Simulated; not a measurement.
# SiNH5 (singlet): correlated methods under varied settings at distance N1–H4 along a hydrogen transfer = 1.694 Å

Aim: run SiNH5 (singlet) at one geometry under a spread of methods and options, and see what each costs and gives.

Program: an electronic-structure code, Gaussian basis. Level of theory: the settings change from run to run. These are calculated values, not measurements.

10 further runs of the same task are left out: 2 for a mislabelled method, 8 that didn't finish.

## Step 1: The geometry

The geometry derives from fragments relaxed apart (PBE0/def2-TZVP) and kept rigid, so it is no stationary point. A hydrogen atom is moved between rigid fragments.

7 atoms, charge 0, spin multiplicity 1.

Atoms are counted from 1 here; the program's logs count them from 0.

Bond lengths: N1–H2 1.012 Å, N1–H3 1.012 Å, H4–Si5 1.440 Å, Si5–H6 1.526 Å, Si5–H7 1.526 Å. Angles: H2–N1–H3 107.1°, H4–Si5–H6 113.7°, H4–Si5–H7 113.7°, H6–Si5–H7 91.2°.

## Step 2: CASCI(2,5)/STO-3G

Input file in.yaml:

```yaml
crystal:
  periodic: [false, false, false]
  atoms:
    - {symbol: N, position_ang: [-2.051264, 0.025300, -0.018825]}
    - {symbol: H, position_ang: [-2.348544, 0.993134, -0.018825]}
    - {symbol: H, position_ang: [-2.348543, -0.376999, 0.861435]}
    - {symbol: H, position_ang: [-0.357264, 0.025300, -0.018825]}
    - {symbol: Si, position_ang: [1.082736, 0.025300, -0.018825]}
    - {symbol: H, position_ang: [1.694916, -0.848984, 1.071187]}
    - {symbol: H, position_ang: [1.694916, -0.848984, -1.108837]}
basis:
  gaussian: {orbitals: STO-3G}
correlation: {active_space: {window: {electrons: 2, orbitals: 5}, fixed_orbitals: true}}
accuracy: high
output: {forces: true}
```

Launch:

```
$ dft run in.yaml --threads 1 --pin off --events-out ev --progress --plain --max-ram 2393MiB
```

The log of the run:

```text
Functional definition: HF
  name "HF"
  cite "Fock, Z. Phys. 61, 126 (1930) doi:10.1007/BF01340294"
  parent pbe
  exchange = exact_x
  correlation = 0
313 factors; integrals over basis functions are off by at most 1.5e-8 eV
mean field evaluation 1: about -9300.3033 eV, gradient 3.0e1 eV
mean field evaluation 2: about -9300.3696 eV, gradient 3.0e1 eV
mean field evaluation 4: about -9304.8351 eV, gradient 3.2e0 eV
mean field evaluation 8: about -9305.0004 eV, gradient 1.9e-1 eV
mean field -9305.00081655 eV, -341.9524728522 hartree, gradient 1.1e-8 eV, S^2 0.000000; 0 other end points of the search recorded, 0 dependent functions left out
reference -9305.00081655 eV, -341.9524728522 hartree; 13, 13 occupied and 6, 6 virtual orbitals, 313 factors
state -9307.72694720 eV, -342.0526563057 hartree
the calculation of the forces begins
mean field evaluation 16: about -9305.0008 eV, gradient 1.1e-8 eV
Total energy: -9307.72694720 eV, -342.0526563057 hartree
Atom 0 at    -2.051264     0.025300    -0.018825 Å, force    -1.334503    -2.212589    -3.190910 eV/Å
Atom 1 at    -2.348544     0.993134    -0.018825 Å, force    -0.074190     1.485000     1.054895 eV/Å
Atom 2 at    -2.348543    -0.376999     0.861435 Å, force    -0.145882     0.316203     1.741540 eV/Å
Atom 3 at    -0.357264     0.025300    -0.018825 Å, force     0.826229     0.530304     0.376834 eV/Å
Atom 4 at     1.082736     0.025300    -0.018825 Å, force     3.371185    -3.887894    -0.026750 eV/Å
Atom 5 at     1.694916    -0.848984     1.071187 Å, force    -1.313201     1.885951    -0.964327 eV/Å
Atom 6 at     1.694916    -0.848984    -1.108837 Å, force    -1.329637     1.883024     1.008720 eV/Å
Dipole moment:    -0.155263     0.428295     0.303100 e Å
```

Wall time 0.76 s (1 thread of Intel Xeon Platinum 8488C, shared host).

From the report: 25 determinants; active occupations 1.42, 0.58, 0.00, 0.00, 0.00.

## Step 3: BCCD(T)/STO-3G

Edit in.yaml of step 2 so:

```diff
@@ -12,4 +12,5 @@
   gaussian: {orbitals: STO-3G}
-correlation: {active_space: {window: {electrons: 2, orbitals: 5}, fixed_orbitals: true}}
+magnetization: {spin_polarized: false}
+hamiltonian: {xc: {name: r2SCAN}}
+correlation: {method: bccd_t, electrons: outside_noble_gas, diis_vectors: 2}
 accuracy: high
-output: {forces: true}
```

Same command.

The log of the run:

```text
Functional definition: r2SCAN
  name "r2SCAN"
  cite "Furness, Kaplan, Ning, Perdew & Sun, J. Phys. Chem. Lett. 11, 8208 (2020) doi:10.1021/acs.jpclett.0c02405"
  cite "Furness, Kaplan, Ning, Perdew & Sun, J. Phys. Chem. Lett. 11, 9248 (2020) doi:10.1021/acs.jpclett.0c03077"
  parent r2scan
  parameter k0 = 0.174
  parameter k1 = 0.065
  parameter a1 = 4.9479
  exchange = r2scan_x(k0 = k0, k1 = k1, a1 = a1)
  correlation = r2scan_c
313 factors; integrals over basis functions are off by at most 1.5e-8 eV
mean field evaluation 1: about -9321.9094 eV, gradient 3.9e1 eV
mean field evaluation 2: about -9321.8592 eV, gradient 3.9e1 eV
mean field evaluation 4: about -9327.0513 eV, gradient 2.3e1 eV
mean field evaluation 8: about -9329.8151 eV, gradient 1.1e1 eV
mean field evaluation 16: about -9330.3691 eV, gradient 3.0e-8 eV
mean field evaluation 32: about -9319.4292 eV, gradient 1.2e1 eV
mean field evaluation 64: about -9330.3610 eV, gradient 1.6e0 eV
mean field -9330.36910516 eV, -342.8847402632 hartree, gradient 1.3e-8 eV, S^2 0.000000; 2 other end points of the search recorded, 0 dependent functions left out; unrestricted orbitals would lower it
unrestricted determinant -9308.38102445 eV, -342.0766932012 hartree, S^2 0.9870
6 core orbitals not correlated: weight in the atoms' cores, before any rotation towards them, 0.999 or more for the frozen orbitals, at most 0.000 for the correlated occupied ones
reference -9304.58693707 eV, -341.9372630618 hartree; 7, 7 occupied and 6, 6 virtual orbitals, 313 factors
second order -4.77198252 eV of doubles, -0.21333842 eV of singles
cycle   1  -4.52093894 eV  change    -1.2e0 eV  update   1.3e-1
cycle   2  -5.15181569 eV  change   -6.3e-1 eV  update   8.9e-2
cycle   3  -5.52077434 eV  change   -3.7e-1 eV  update   6.8e-2
cycle   4  -5.76575920 eV  change   -2.4e-1 eV  update   5.4e-2
cycle   5  -6.49626411 eV  change   -7.3e-1 eV  update   4.3e-2
cycle   6  -6.33851409 eV  change    1.6e-1 eV  update   1.4e-2
cycle   7  -6.45045659 eV  change   -1.1e-1 eV  update   1.4e-2
cycle   8  -6.43816071 eV  change    1.2e-2 eV  update   8.5e-3
cycle   9  -6.44936450 eV  change   -1.1e-2 eV  update   5.1e-3
cycle  10  -6.46504816 eV  change   -1.6e-2 eV  update   4.0e-3
cycle  11  -6.46572124 eV  change   -6.7e-4 eV  update   2.7e-3
cycle  12  -6.46562892 eV  change    9.2e-5 eV  update   1.8e-3
cycle  13  -6.46220192 eV  change    3.4e-3 eV  update   1.2e-3
cycle  14  -6.45949646 eV  change    2.7e-3 eV  update   7.9e-4
cycle  15  -6.45619997 eV  change    3.3e-3 eV  update   6.1e-4
cycle  16  -6.45523017 eV  change    9.7e-4 eV  update   4.2e-4
cycle  17  -6.45439351 eV  change    8.4e-4 eV  update   3.4e-4
cycle  18  -6.45408879 eV  change    3.0e-4 eV  update   2.9e-4
cycle  19  -6.45380306 eV  change    2.9e-4 eV  update   2.4e-4
cycle  20  -6.45384954 eV  change   -4.6e-5 eV  update   1.8e-4
cycle  21  -6.45374223 eV  change    1.1e-4 eV  update   1.3e-4
cycle  22  -6.45379260 eV  change   -5.0e-5 eV  update   9.3e-5
cycle  23  -6.45384797 eV  change   -5.5e-5 eV  update   6.5e-5
cycle  24  -6.45399991 eV  change   -1.5e-4 eV  update   4.9e-5
cycle  25  -6.45403673 eV  change   -3.7e-5 eV  update   3.1e-5
cycle  26  -6.45409478 eV  change   -5.8e-5 eV  update   2.5e-5
cycle  27  -6.45413466 eV  change   -4.0e-5 eV  update   2.1e-5
cycle  28  -6.45418926 eV  change   -5.5e-5 eV  update   1.9e-5
cycle  29  -6.45419815 eV  change   -8.9e-6 eV  update   1.4e-5
cycle  30  -6.45421653 eV  change   -1.8e-5 eV  update   1.1e-5
cycle  31  -6.45421461 eV  change    1.9e-6 eV  update   7.7e-6
cycle  32  -6.45420505 eV  change    9.6e-6 eV  update   5.4e-6
cycle  33  -6.45419129 eV  change    1.4e-5 eV  update   3.6e-6
cycle  34  -6.45418623 eV  change    5.1e-6 eV  update   2.1e-6
cycle  35  -6.45418265 eV  change    3.6e-6 eV  update   1.6e-6
cycle  36  -6.45418189 eV  change    7.6e-7 eV  update   1.4e-6
cycle  37  -6.45417820 eV  change    3.7e-6 eV  update   1.2e-6
cycle  38  -6.45417553 eV  change    2.7e-6 eV  update   8.6e-7
cycle  39  -6.45417543 eV  change    9.7e-8 eV  update   6.8e-7
cycle  40  -6.45417723 eV  change   -1.8e-6 eV  update   6.2e-7
cycle  41  -6.45417680 eV  change    4.3e-7 eV  update   4.4e-7
cycle  42  -6.45417720 eV  change   -4.0e-7 eV  update   3.6e-7
cycle  43  -6.45417741 eV  change   -2.1e-7 eV  update   1.6e-7
cycle  44  -6.45417746 eV  change   -5.2e-8 eV  update   7.9e-8
cycle  45  -6.45417742 eV  change    4.3e-8 eV  update   5.9e-8
cycle  46  -6.45417737 eV  change    4.9e-8 eV  update   4.6e-8
cycle  47  -6.45417729 eV  change    7.8e-8 eV  update   3.2e-8
cycle  48  -6.45417720 eV  change    9.4e-8 eV  update   2.4e-8
cycle  49  -6.45417715 eV  change    5.3e-8 eV  update   1.4e-8
cycle  50  -6.45417713 eV  change    2.0e-8 eV  update   9.7e-9
cycle  51  -6.45417712 eV  change    8.5e-9 eV  update   7.9e-9
cycle  52  -6.45417711 eV  change    7.0e-9 eV  update   7.0e-9
cycle  53  -6.45417711 eV  change    3.3e-9 eV  update   5.4e-9
cycle  54  -6.45417711 eV  change   -3.1e-9 eV  update   4.1e-9
cycle  55  -6.45417712 eV  change   -2.9e-9 eV  update   3.2e-9
cycle  56  -6.45417712 eV  change   -4.8e-9 eV  update   2.3e-9
cycle  57  -6.45417713 eV  change   -6.2e-9 eV  update   1.7e-9
cycle  58  -6.45417713 eV  change   -4.2e-9 eV  update   1.0e-9
cycle  59  -6.45417713 eV  change   -1.5e-9 eV  update  6.7e-10
cycle  60  -6.45417713 eV  change  -8.2e-10 eV  update  5.5e-10
perturbative correction -0.20579368 eV, -0.0075627784 hartree
WARN: these amplitudes may be one of several solutions (largest doubles amplitude 0.65, level shift 7.55 eV)
Total energy: -9311.24690789 eV, -342.1820124750 hartree
```

Wall time 9.5 s (1 thread of Intel Xeon Platinum 8488C, shared host).

From the report: correlation -6.6600 eV; largest double amplitude 0.65. The report flags that the cluster equations may have other roots.

## Step 4: CISD/6-31G

Edit in.yaml of step 3 so:

```diff
@@ -11,6 +11,5 @@
 basis:
-  gaussian: {orbitals: STO-3G}
-magnetization: {spin_polarized: false}
-hamiltonian: {xc: {name: r2SCAN}}
-correlation: {method: bccd_t, electrons: outside_noble_gas, diis_vectors: 2}
+  gaussian: {orbitals: 6-31G}
+correlation: {active_space: {ras: {orbitals: [7, 0, 19], electrons: 14, max_holes: 2, max_particles: 2}, fixed_orbitals: true}}
 accuracy: high
+output: {forces: true}
```

Same command.

The log of the run:

```text
Functional definition: HF
  name "HF"
  cite "Fock, Z. Phys. 61, 126 (1930) doi:10.1007/BF01340294"
  parent pbe
  exchange = exact_x
  correlation = 0
767 factors; integrals over basis functions are off by at most 4.3e-9 eV
mean field evaluation 1: about -9409.6729 eV, gradient 3.9e1 eV
mean field evaluation 2: about -9409.6724 eV, gradient 3.9e1 eV
mean field evaluation 4: about -9414.2510 eV, gradient 4.8e0 eV
mean field evaluation 8: about -9414.5154 eV, gradient 6.5e-2 eV
mean field evaluation 16: about -9411.1546 eV, gradient 6.9e-1 eV
mean field -9414.51505989 eV, -345.9770470634 hartree, gradient 2.8e-8 eV, S^2 0.000000; 1 other end points of the search recorded, 0 dependent functions left out
reference -9414.51505989 eV, -345.9770470634 hartree; 13, 13 occupied and 19, 19 virtual orbitals, 767 factors
state -9420.54282403 eV, -346.1985633099 hartree
the calculation of the forces begins
Total energy: -9420.54282403 eV, -346.1985633099 hartree
Atom 0 at    -2.051264     0.025300    -0.018825 Å, force     0.267347    -1.219306    -0.991220 eV/Å
Atom 1 at    -2.348544     0.993134    -0.018825 Å, force     0.565859     0.927457     0.018289 eV/Å
Atom 2 at    -2.348543    -0.376999     0.861435 Å, force     0.225996    -0.421804     0.720984 eV/Å
Atom 3 at    -0.357264     0.025300    -0.018825 Å, force    -3.936656     1.051825     0.251337 eV/Å
Atom 4 at     1.082736     0.025300    -0.018825 Å, force     3.251024    -0.683997    -0.071301 eV/Å
Atom 5 at     1.694916    -0.848984     1.071187 Å, force    -0.162476     0.189460     0.495976 eV/Å
Atom 6 at     1.694916    -0.848984    -1.108837 Å, force    -0.211095     0.156364    -0.424064 eV/Å
Dipole moment:    -0.082412     0.283657     0.362960 e Å
```

Wall time 4.9 s (1 thread of Intel Xeon Platinum 8488C, shared host).

From the report: 25,138 determinants.

(Continued in part 2 of 2.)
